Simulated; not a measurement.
# NS+ (triplet): from Hartree-Fock to the top rungs at distance N1–S2 = 4.395 Å, 6-31G, part 2 of 2

Gaussian basis; 6-31G, core rule «outside noble gas», up to 6 orbitals frozen.

## Step 8: CASSCF and NEVPT2, 4 electrons in 4 orbitals

in.yaml

```yaml
crystal:
  periodic: [false, false, false]
  atoms:
    - {symbol: N, position_ang: [0.000000, 0.000000, 0.000000]}
    - {symbol: S, position_ang: [0.000000, 0.000000, 4.395000]}
basis:
  gaussian: {orbitals: 6-31G}
total_charge: 1
magnetization: {spin_polarized: false, initial_magnetization: 2}
correlation: {method: sc_nevpt2, electrons: outside_noble_gas, active_space: {window: {electrons: 4, orbitals: 4}}}
```

Launch:

```bash
dft run in.yaml --threads 1 --pin off --events-out ev --progress --plain --max-ram 2393MiB
```

The program printed, cut to the lines that bear on the results:

```text
Functional definition: HF
  name "HF"
  cite "Fock, Z. Phys. 61, 126 (1930) doi:10.1007/BF01340294"
  parent pbe
[...]
272 factors; integrals over basis functions are off by at most 3.1e-4 eV
[...]
mean field -12279.65516899 eV, -451.2690040111 hartree, gradient 5.7e-7 eV, S^2 2.000000; 47 other end points of the search recorded, 0 dependent functions left out
reference -12279.65516899 eV, -451.2690040111 hartree; 12, 10 occupied and 10, 12 virtual orbitals, 272 factors
state -12283.35718173 eV, -451.4050504702 hartree
state -12283.35718173 eV, -451.4050504702 hartree; corrected -12284.59087261 eV, -451.4503877737 hartree
state -12280.17217081 eV, -451.2880034775 hartree
state -12280.17217081 eV, -451.2880034775 hartree; corrected -12281.52344444 eV, -451.3376618675 hartree
state -12283.35718173 eV, -451.4050504702 hartree; corrected -12284.59087261 eV, -451.4503877737 hartree
state -12281.84614347 eV, -451.3495208382 hartree
state -12281.84614347 eV, -451.3495208382 hartree; corrected -12283.81099777 eV, -451.4217279018 hartree
state -12283.35718173 eV, -451.4050504702 hartree; corrected -12284.59087261 eV, -451.4503877737 hartree
state -12279.96573705 eV, -451.2804171770 hartree
state -12279.96573705 eV, -451.2804171770 hartree; corrected -12281.41344013 eV, -451.3336192836 hartree
state -12283.35718173 eV, -451.4050504702 hartree; corrected -12284.59087261 eV, -451.4503877737 hartree
[...]
Total energy: -12284.59087261 eV, -451.4503877737 hartree
```

It took 5.5 s on 1 thread of Arm Neoverse V1, shared host.

From the report: 10 determinants; active occupations 1.00, 1.00, 1.00, 1.00.

## Step 9: CASSCF and MRCISD+Q, 10 electrons in 8 orbitals

in.yaml

```yaml
crystal:
  periodic: [false, false, false]
  atoms:
    - {symbol: N, position_ang: [0.000000, 0.000000, 0.000000]}
    - {symbol: S, position_ang: [0.000000, 0.000000, 4.395000]}
basis:
  gaussian: {orbitals: 6-31G}
total_charge: 1
magnetization: {spin_polarized: false, initial_magnetization: 2}
correlation: {method: fic_mrcisd_q, electrons: outside_noble_gas, active_space: {window: {electrons: 10, orbitals: 8}, shells: [{species: "N", l: s, shell: 2}, {species: "N", l: p, shell: 2}, {species: S, l: s, shell: 3}, {species: S, l: p, shell: 3}]}}
```

Launched as before.

The program printed, cut to the lines that bear on the results:

```text
Functional definition: HF
  name "HF"
  cite "Fock, Z. Phys. 61, 126 (1930) doi:10.1007/BF01340294"
  parent pbe
[...]
428 factors; integrals over basis functions are off by at most 2.7e-8 eV
[...]
mean field -12279.65517782 eV, -451.2690043357 hartree, gradient 7.6e-7 eV, S^2 2.000000; 46 other end points of the search recorded, 0 dependent functions left out
reference -12279.65517782 eV, -451.2690043357 hartree; 12, 10 occupied and 10, 12 virtual orbitals, 428 factors
state -12286.50582656 eV, -451.5207610335 hartree
contracted CI cycle   1: correlation 0.00000000 eV, 0.0000000000 hartree, residual 8.97e0 eV
contracted CI cycle   2: correlation -1.27726814 eV, -0.0469387386 hartree, residual 5.85e-1 eV
contracted CI cycle   3: correlation -1.28370175 eV, -0.0471751692 hartree, residual 9.57e-2 eV
contracted CI cycle   4: correlation -1.28386716 eV, -0.0471812480 hartree, residual 1.15e-2 eV
contracted CI cycle   5: correlation -1.28386947 eV, -0.0471813328 hartree, residual 2.89e-3 eV
contracted CI cycle   6: correlation -1.28386961 eV, -0.0471813380 hartree, residual 5.46e-4 eV
state -12286.50582656 eV, -451.5207610335 hartree; corrected -12287.81801717 eV, -451.5689831487 hartree
Total energy: -12287.81801717 eV, -451.5689831487 hartree
Checks for a lower state left out: starts, orbital_swaps
```

Run time: 4.6 s. Hardware: 1 thread of Arm Neoverse V1, shared host.

From the report: 792 determinants; active occupations 2.00, 2.00, 1.02, 1.00, 1.00, 1.00, 1.00, 0.98.

## Step 10: CASSCF and NEVPT2, 10 electrons in 8 orbitals

in.yaml

```yaml
crystal:
  periodic: [false, false, false]
  atoms:
    - {symbol: N, position_ang: [0.000000, 0.000000, 0.000000]}
    - {symbol: S, position_ang: [0.000000, 0.000000, 4.395000]}
basis:
  gaussian: {orbitals: 6-31G}
total_charge: 1
magnetization: {spin_polarized: false, initial_magnetization: 2}
correlation: {method: sc_nevpt2, electrons: outside_noble_gas, active_space: {window: {electrons: 10, orbitals: 8}, shells: [{species: "N", l: s, shell: 2}, {species: "N", l: p, shell: 2}, {species: S, l: s, shell: 3}, {species: S, l: p, shell: 3}]}}
```

Launched as before.

The program printed, cut to the lines that bear on the results:

```text
Functional definition: HF
  name "HF"
  cite "Fock, Z. Phys. 61, 126 (1930) doi:10.1007/BF01340294"
  parent pbe
[...]
428 factors; integrals over basis functions are off by at most 2.7e-8 eV
[...]
mean field -12279.65517782 eV, -451.2690043357 hartree, gradient 7.6e-7 eV, S^2 2.000000; 46 other end points of the search recorded, 0 dependent functions left out
reference -12279.65517782 eV, -451.2690043357 hartree; 12, 10 occupied and 10, 12 virtual orbitals, 428 factors
state -12286.50582656 eV, -451.5207610335 hartree
state -12286.50582656 eV, -451.5207610335 hartree; corrected -12287.38479202 eV, -451.5530624183 hartree
Total energy: -12287.38479202 eV, -451.5530624183 hartree
Checks for a lower state left out: starts, orbital_swaps
```

Run time: 4.3 s. Hardware: 1 thread of Arm Neoverse V1, shared host.

From the report: 792 determinants; active occupations 2.00, 2.00, 1.02, 1.00, 1.00, 1.00, 1.00, 0.98.

## Step 11: Full CI

in.yaml

```yaml
crystal:
  periodic: [false, false, false]
  atoms:
    - {symbol: N, position_ang: [0.000000, 0.000000, 0.000000]}
    - {symbol: S, position_ang: [0.000000, 0.000000, 4.395000]}
basis:
  gaussian: {orbitals: 6-31G}
total_charge: 1
magnetization: {spin_polarized: false, initial_magnetization: 2}
correlation: {method: fci, electrons: outside_noble_gas}
```

Launched as before.

The program printed, cut to the lines that bear on the results:

```text
Functional definition: HF
  name "HF"
  cite "Fock, Z. Phys. 61, 126 (1930) doi:10.1007/BF01340294"
  parent pbe
[...]
428 factors; integrals over basis functions are off by at most 2.7e-8 eV
[...]
mean field -12279.65517782 eV, -451.2690043357 hartree, gradient 3.6e-10 eV, S^2 2.000000; 46 other end points of the search recorded, 0 dependent functions left out
[...]
determinant -12279.65517782 eV, -451.2690043357 hartree, with singles and doubles -12282.12081483 eV, -451.3596148244 hartree
determinant -12279.65329038 eV, -451.2689349735 hartree, with singles and doubles -12282.11899583 eV, -451.3595479777 hartree
determinant -12279.61897463 eV, -451.2676738931 hartree, with singles and doubles -12282.13700479 eV, -451.3602097945 hartree
determinant -12279.59492427 eV, -451.2667900585 hartree, with singles and doubles -12282.14432047 eV, -451.3604786409 hartree
[...]
determinant -12279.44840308 eV, -451.2614055042 hartree, with singles and doubles -12282.32490242 eV, -451.3671149051 hartree
determinant -12279.44616186 eV, -451.2613231406 hartree, with no singles and doubles
determinant -12279.27052015 eV, -451.2548684269 hartree, with singles and doubles -12285.39861780 eV, -451.4800718621 hartree
unrestricted determinant -12284.99981374 eV, -451.4654160831 hartree, S^2 4.0042
6 core orbitals not correlated: weight in the atoms' cores, before any rotation towards them, 1.000 or more for the frozen orbitals, at most 0.000 for the correlated occupied ones
reference -12279.65517782 eV, -451.2690043357 hartree; 6, 4 occupied and 10, 12 virtual orbitals, 428 factors
state -12287.81432241 eV, -451.5688473688 hartree
6 core orbitals not correlated: weight in the atoms' cores, before any rotation towards them, 1.000 or more for the frozen orbitals, at most 0.000 for the correlated occupied ones
state -12287.81424621 eV, -451.5688445684 hartree
Total energy: -12287.81432241 eV, -451.5688473688 hartree
```

It took 2.4 min on 1 thread of Arm Neoverse V1, shared host; peak memory 0.66 GiB.

From the report: 4,777,056 determinants, symmetry A1.

## Step 12: Natural occupations

Natural occupations of the FCI state about the gap (report; correlated orbitals 1 to 10): 1.992, 1.986, 1.028, 1.001, 1.001, 0.993, 0.993, 0.966, 0.011, 0.006. The count of effectively unpaired electrons, Σ n²(2 − n)², is 6.00; a single determinant of this spin has 2.

## Step 13: Misses and costs

The yardstick is full CI for this spin, exact in this basis with these frozen cores. Rows without a time are mean-field rows or come out of runs for another level: lower rungs of the coupled-cluster runs, CASSCF and MRCISD of the multireference runs, or the Hartree-Fock search.

Differences are taken before rounding.

| method | energy from the lowest UHF (kJ/mol) | from FCI (kJ/mol) | time |
| --- | --- | --- | --- |
| UHF | 0.0 | +271.6 | 0.48 s |
| BCCD(T) | -45.3 | +226.2 | 22 s |
| CASSCF pair | 158.5 | +430.0 |  |
| NEVPT2 pair | 39.5 | +311.0 | 5.5 s |
| MRCISD pair | -14.2 | +257.4 |  |
| MRCISD+Q pair | -34.9 | +236.7 | 7 s |
| CASSCF valence | -145.3 | +126.3 |  |
| NEVPT2 valence | -230.1 | +41.4 | 4.3 s |
| MRCISD valence | -269.2 | +2.4 |  |
| MRCISD+Q valence | -271.9 | -0.4 | 4.6 s |
| FCI | -271.6 | 0 | 2.4 min |

Among the levels timed on like hardware and quicker than the yardstick, those that no quicker one beats, quickest first: UHF (0.48 s, +271.6 kJ/mol); NEVPT2 valence (4.3 s, +41.4 kJ/mol); MRCISD+Q valence (4.6 s, -0.4 kJ/mol).

Not comparable, so not listed: CISD as a restricted active space (open shells left free, so some higher excitations enter); CISDTQ (they don't share determinant, frozen orbitals or solution with the rows shown, or repeat one).

CASSCF pair lies 1.64 eV above UHF, so part of its miss isn't dynamic correlation: the space may lack open shells that UHF holds, or stand on another state.

The program flags BCCD(T) as in doubt (see the logs), so those rows may rest on another solution.

## Step 14: Results

What follows sums up all 2 parts.

| quantity | value |
| --- | --- |
| FCI from the UHF energy | -2.8145 eV |
| NEVPT2 pair from FCI | +311.0 kJ/mol |
| MRCISD+Q pair from FCI | +236.7 kJ/mol |
| NEVPT2 valence from FCI | +41.4 kJ/mol |
| levels within 1 kcal/mol (43 meV) | MRCISD valence, MRCISD+Q valence |
| effectively unpaired electrons | 6.00 |

In words: MRCISD+Q valence falls below full CI: the +Q correction isn't variational, and the cores differ from full CI's. The occupations show strong static correlation (6.0 unpaired electrons where one determinant has 2). Of the multireference levels listed MRCISD+Q valence comes nearest in total energy (-0.4 kJ/mol), which doesn't show that its space is the better one. These misses are within one basis, not against nature.


MRCISD+Q valence reaches 0.4 kJ/mol from the reference in 4.6 s, where FCI took 2.4 min; the quickest level in the cost chart, UHF, takes 0.48 s and misses by 271.6 kJ/mol.
